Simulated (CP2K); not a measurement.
# AM1 run of C3H4 (propyne)

Aim: the vertical ionisation energy of C3H4 (propyne) at AM1, from 2 runs. 

Program for the calculation: CP2K 2026.2.

8 further runs of the same task are left out: 4 that didn't finish, 4 set aside as unsound or not needed.

**The experiment to reproduce.**

From NIST CCCBDB, for the gas: dipole moment 0.78 D.

The results are compared with them further down.

## (1) Starting point

C3H4 has 7 atoms, charge 0, and is taken as a singlet. SMILES: `C#CC`. The coordinates come from a PBE0-D4/def2-TZVP relaxation.

Bond lengths: C1–C2 1.200 Å, C2–C3 1.449 Å, C1–H4 1.064 Å, C3–H5 1.093 Å, C3–H6 1.093 Å, C3–H7 1.093 Å. Angles: C1–C2–C3 180.0°, C2–C1–H4 180.0°, C2–C3–H5 110.9°, C2–C3–H6 110.9°, C2–C3–H7 110.9°, H5–C3–H6 108.0°, H5–C3–H7 108.0°, H6–C3–H7 108.0°.

## (2) The energy at AM1

The input, molecule.xyz:

```xyz
7

C     -1.347190    -0.669570    -0.791960
C     -0.396330    -0.196990    -0.233110
C      0.752130     0.373790     0.442180
H     -2.190260    -1.088470    -1.287720
H      1.261230     1.096880    -0.199350
H      0.449670     0.887820     1.357540
H      1.470770    -0.403460     0.712420
```

The input, molecule.inp:

```
&force_eval
   method Quickstep
   &dft
      &qs
         method AM1
         eps_default 1.0E-10
         &se
            &coulomb
               cutoff [angstrom] 50
               rc_range [angstrom] 0
            &end coulomb
            &exchange
               cutoff [angstrom] 50
               rc_range [angstrom] 0
            &end exchange
         &end se
      &end qs
      &poisson
         periodic NONE
         poisson_solver ANALYTIC
      &end poisson
      &scf
         scf_guess ATOMIC
         eps_scf 1.0E-06
         max_scf 30
         &ot
            minimizer DIIS
            preconditioner FULL_ALL
         &end ot
         &outer_scf
            eps_scf 1.0E-06
            max_scf 5
         &end outer_scf
      &end scf
      &print
         &moments
            periodic F
            reference COM
            max_moment 1
         &end moments
         &mo_cubes
            nlumo 5
            nhomo -1
            write_cube F
         &end mo_cubes
         &hirshfeld OFF
         &end hirshfeld
      &end print
   &end dft
   &subsys
      &cell
         abc 13.7 12.2 12.6
         periodic NONE
      &end cell
      &topology
         coord_file_name molecule.xyz
         coord_file_format XYZ
         &center_coordinates
         &end center_coordinates
      &end topology
   &end subsys
&end force_eval

&global
   project molecule
   run_type ENERGY
   print_level MEDIUM
&end global
```

Run with:

```
$ OMP_NUM_THREADS=1 cp2k.psmp molecule.inp > molecule.out
```

Output:

```text
CP2K| version string:                                       CP2K version 2026.2
[...]
 GLOBAL| Method name                                                        CP2K
[...]
 GLOBAL| Run type                                                         ENERGY
[...]
                             - Atoms:                                          7
[...]
                             - Spherical basis functions:                     16
[...]
 Number of electrons:                                                         16
[...]
     1 OT DIIS     0.15E+00    0.0     0.52323508       -11.8892692601 -1.19E+01
[...]
     9 OT DIIS     0.15E+00    0.0     0.00000092       -16.0728129641 -2.45E-10
  *** SCF run converged in     9 steps ***
  Core-core repulsion energy [eV]:                            711.46118805799256
  Core Hamiltonian energy [eV]:                              -668.39779618402019
  Two-electron integral energy [eV]:                         -960.85375018954267
  Electronic energy [eV]:                                   -1148.82467127879136
  Total energy [eV]:                                         -437.36348322079897
  Atomic reference energy [eV]:                               439.30198907930452
  Heat of formation [kcal/mol]:                                44.70301061429434
[...]
 SE_DIPOLE| Moment [Debye]         -0.31198137      -0.15517458      -0.18336202
 SE_DIPOLE| Derivative [a.u.]       0.00000000       0.00000000       0.00000000
 *** WARNING in qs_scf_post_se.F:140 :: Printing of MO cube files not ***
 *** implemented for Semi-Empirical method.                           ***
 ENERGY| Total FORCE_EVAL ( QS ) energy [hartree]            -16.072812964101452
[...]
```

It took 0.56 s on 1 thread of Arm Neoverse V1, shared host.

## (3) The doublet cation, same level

molecule.xyz is that of step 2.

The input, calc.inp:

```
&GLOBAL
  PROJECT_NAME calc
  RUN_TYPE ENERGY
  PRINT_LEVEL MEDIUM
&END

&FORCE_EVAL
  METHOD QUICKSTEP
  &DFT
    CHARGE 1
    MULTIPLICITY 2
    UKS T
    &QS
      METHOD AM1
      EPS_DEFAULT 1.0E-10
      &SE
        &COULOMB
          CUTOFF [angstrom] 50
          RC_RANGE [angstrom] 0
        &END
        &EXCHANGE
          CUTOFF [angstrom] 50
          RC_RANGE [angstrom] 0
        &END
      &END
    &END
    &POISSON
      PERIODIC NONE
      POISSON_SOLVER ANALYTIC
    &END
    &SCF
      SCF_GUESS ATOMIC
      EPS_SCF 1.0E-06
      MAX_SCF 30
      &OT
        MINIMIZER DIIS
        PRECONDITIONER FULL_ALL
      &END
      &OUTER_SCF
        EPS_SCF 1.0E-06
        MAX_SCF 5
      &END
    &END
    &PRINT
      &MOMENTS
        PERIODIC F
        REFERENCE COM
        MAX_MOMENT 1
      &END
      &MO_CUBES
        NLUMO 5
        NHOMO -1
        WRITE_CUBE F
      &END
      &HIRSHFELD OFF
      &END
    &END
  &END
  &SUBSYS
    &CELL
      ABC 13.7 12.2 12.6
      PERIODIC NONE
    &END
    &TOPOLOGY
      COORD_FILE_NAME molecule.xyz
      COORD_FILE_FORMAT XYZ
      &CENTER_COORDINATES
      &END
    &END
  &END
&END
```

Run with:

```
$ OMP_NUM_THREADS=1 cp2k.psmp -i calc.inp -o calc.out
```

Output:

```text
CP2K| version string:                                       CP2K version 2026.2
[...]
 GLOBAL| Method name                                                        CP2K
[...]
 GLOBAL| Run type                                                         ENERGY
[...]
                             - Atoms:                                          7
[...]
                             - Spherical basis functions:                     16
[...]
 Number of electrons:                                                          8
[...]
     1 OT DIIS     0.15E+00    0.0     0.26675233       -11.6043858806 -1.16E+01
[...]
    16 OT DIIS     0.15E+00    0.0     0.00000070       -15.6859288036 -1.54E-10
  *** SCF run converged in    16 steps ***
  Core-core repulsion energy [eV]:                            711.46118805799256
  Core Hamiltonian energy [eV]:                              -639.10296422342026
  Two-electron integral energy [eV]:                         -998.38810731409239
  Electronic energy [eV]:                                   -1138.29701788046668
  Total energy [eV]:                                         -426.83582982247395
  Atomic reference energy [eV]:                               439.30198907930452
  Heat of formation [kcal/mol]:                               287.47648459892031
[...]
 SE_DIPOLE| Moment [Debye]          0.65625448       0.18658281       0.57835822
 SE_DIPOLE| Derivative [a.u.]       0.00000000       0.00000000       0.00000000
 *** WARNING in qs_scf_post_se.F:140 :: Printing of MO cube files not ***
 *** implemented for Semi-Empirical method.                           ***
 ENERGY| Total FORCE_EVAL ( QS ) energy [hartree]            -15.685928803640479
[...]
```

Wall time 0.99 s (1 thread of Arm Neoverse V1, shared host).

## (4) Outcome

At AM1:

```
                                          quantity           value
                        singlet C3H4: total energy    -16.07281 Eh
                       singlet C3H4: dipole moment          0.39 D
                   singlet C3H4: heat of formation   44.7 kcal/mol
                      doublet cation: total energy    -15.68593 Eh
                 doublet cation: heat of formation  287.5 kcal/mol
vertical ionisation energy (to the doublet cation)       10.528 eV
```

In words: The vertical ionisation energy comes to 10.53 eV (243 kcal/mol). The measured dipole moment is 0.78 D (NIST CCCBDB); the computed value is 0.39 D (50 %) too low.
